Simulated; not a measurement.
Values for one crystal, relaxed and computed with DFT-PBE with PAW potentials; other levels are named.

* **Volume per atom**: 13.55 Å³
* **Electronic character**: metallic (no gap)
* **Density of states at the Fermi level**: 0.06 states/eV per atom (mean over ±0.08 eV)
* **Bulk modulus (Birch–Murnaghan fit)**: 126 GPa
* **Formation energy from the elements (no fitted shifts)**: -96 kJ/mol-atom
* **Pressure derivative B′**: 4.8

Q: Which of these materials gives this?
A) EuO, rock salt
B) IrO2, rutile
C) GaP, rock salt
D) CdO, rock salt

A: D, CdO, rock salt

Space group Fm-3m (rock salt). Symmetry was held in the PBE relaxation. The measured gap is 0.84 eV (lower of two indirect gaps; 0 K or low temperature; 100 K; as given in E. Menéndez-Proupin, G. Gutiérrez, E. Palmero et al., Physical Review B (2004), arXiv:cond-mat/0405700), which this level misses. The references are the lowest solids computed at this level, not always the standard phases (solids in place of the gases). Scalar-relativistic: spin–orbit coupling is off unless named, which matters more the heavier the elements.

Potentials: the later of the program's two PAW sets.
